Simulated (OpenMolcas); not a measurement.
# CH3Cl (chloromethane): B3PW91/def2-QZVP (RICD fitting)

Aim: the vertical electron affinity of CH3Cl (chloromethane) at B3PW91/def2-QZVP (RICD fitting), from 2 runs. 

The calculation is run with OpenMolcas 26.06.

**Experimental background.**

NIST CCCBDB quotes, for the gas: dipole moment 1.87 D.

How close the calculation comes is told below.

### Step 1. The molecule

The species is CH3Cl (5 atoms), meant as a singlet with charge 0. As SMILES, `CCl`. Geometry: relaxed at PBE0-D4/def2-TZVP.

Bond lengths: C1–Cl2 1.773 Å, C1–H3 1.087 Å, C1–H4 1.088 Å, C1–H5 1.088 Å. Angles: Cl2–C1–H3 108.7°, Cl2–C1–H4 108.7°, Cl2–C1–H5 108.6°, H3–C1–H4 110.3°, H3–C1–H5 110.3°, H4–C1–H5 110.3°.

### Step 2. A single-point energy at B3PW91/def2-QZVP (RICD fitting)

The input, coord.xyz:

```xyz
5

C     -0.120900     0.010000     0.051300
Cl     1.469400    -0.290800    -0.672500
H     -0.284800    -0.715400     0.844700
H     -0.880000    -0.097100    -0.720100
H     -0.133800     1.019700     0.455100
```

The input, job.input:

```
&GATEWAY
  BASLIB=$CurrDir
  COORD=coord.xyz
  BASIS=def2-QZVP
  GROUP=NoSym
  RICD

&SEWARD

&SCF
  KSDFT=HYB_GGA_XC_B3PW91
  PRORBITALS=0
```

The basis set def2-QZVP is read from a file made from the Basis Set Exchange's data (not shown).

On the command line:

```sh
export MOLCAS_MEM=1860
pymolcas job.input > job.log
```

What it wrote:

```text
--- Start Module: gateway ---
[...]
--- Stop Module: gateway /rc=_RC_ALL_IS_WELL_ ---
[...]
--- Start Module: seward ---
[...]
      Basis functions          217
--- Stop Module: seward /rc=_RC_ALL_IS_WELL_ ---
[...]
--- Start Module: scf ---
[...]
       Convergence after  10 Iterations
[...]
::    Total KS-DFT energy                            -500.1068321497
[...]
      Total spin, S                                     0.0000000000
[...]
      Total electronic charge=   26.000000
      Total            charge=   -0.000000
[...]
      Dipole Moment (debye):
      Origin of the operator (angstrom)=    0.9726   -0.1968   -0.4464
                   X= -1.7122E+00               Y=  3.2389E-01               Z=  7.7924E-01           Total=  1.9088E+00
      Quadrupole Moment (debye*angstrom):
[...]
--- Stop Module: scf /rc=_RC_ALL_IS_WELL_ ---
[...]
```

Run time: 38 s. Hardware: 1 thread of Arm Neoverse V1, shared host; peak memory 0.31 GiB.

### Step 3. The doublet anion

coord.xyz is that of step 2.

The input, job.input:

```
* CH3Cl Kohn-Sham DFT
&GATEWAY
BasLib
$CurrDir
Coord
coord.xyz
Basis
def2-QZVP
Group
NoSym
RICD
&SEWARD
&SCF
UHF
Charge
-1
Spin
2
KSDFT
HYB_GGA_XC_B3PW91
PrOrbitals
0
```

The basis set def2-QZVP is read from a file made from the Basis Set Exchange's data (not shown).

On the command line:

```sh
export MOLCAS_MEM=1860
pymolcas job.input > job.log
```

What it wrote:

```text
--- Start Module: gateway ---
[...]
--- Stop Module: gateway /rc=_RC_ALL_IS_WELL_ ---
[...]
--- Start Module: seward ---
[...]
      Basis functions          217
--- Stop Module: seward /rc=_RC_ALL_IS_WELL_ ---
[...]
--- Start Module: scf ---
[...]
       Convergence after  17 Iterations
[...]
::    Total KS-DFT energy                            -500.0402738661
[...]
      Total spin, S                                     0.5003758440
[...]
      Total electronic charge=   27.000000
      Total            charge=   -1.000000
[...]
      Dipole Moment (debye):
      Origin of the operator (angstrom)=    0.9726   -0.1968   -0.4464
                   X=  4.6332E+00               Y= -8.7638E-01               Z= -2.1083E+00           Total=  5.1652E+00
      Center of Charge (angstrom)
[...]
--- Stop Module: scf /rc=_RC_ALL_IS_WELL_ ---
[...]
```

It took 95 s on 1 thread of Arm Neoverse V1, shared host; peak memory 0.31 GiB.

### Step 4. Summary of results

At B3PW91/def2-QZVP (RICD fitting):

```
                                         quantity          value
                      singlet CH3Cl: total energy  -500.10683 Eh
                     singlet CH3Cl: dipole moment         1.91 D
                       singlet CH3Cl: HOMO energy       -8.24 eV
                       singlet CH3Cl: LUMO energy        0.26 eV
                     singlet CH3Cl: HOMO–LUMO gap        8.50 eV
                      doublet anion: total energy  -500.04027 Eh
doublet anion: HOMO energy (highest over α and β)        3.36 eV
 doublet anion: LUMO energy (lowest over α and β)        5.10 eV
                              doublet anion: ⟨S²⟩          0.751
vertical electron affinity (to the doublet anion)      -1.811 eV
```

The anion lies 1.81 eV (42 kcal/mol) above the neutral: the electron isn't bound at this level, and such a value depends on the basis. Without diffuse functions anions come out too high. At B3PW91/def2-QZVP: The measured dipole moment is 1.87 D (NIST CCCBDB); the computed value is 0.04 D (2.1 %) too high. The HOMO (doublet anion) lies at positive energy, 3.36 eV; only total energies tell whether the electron is bound.
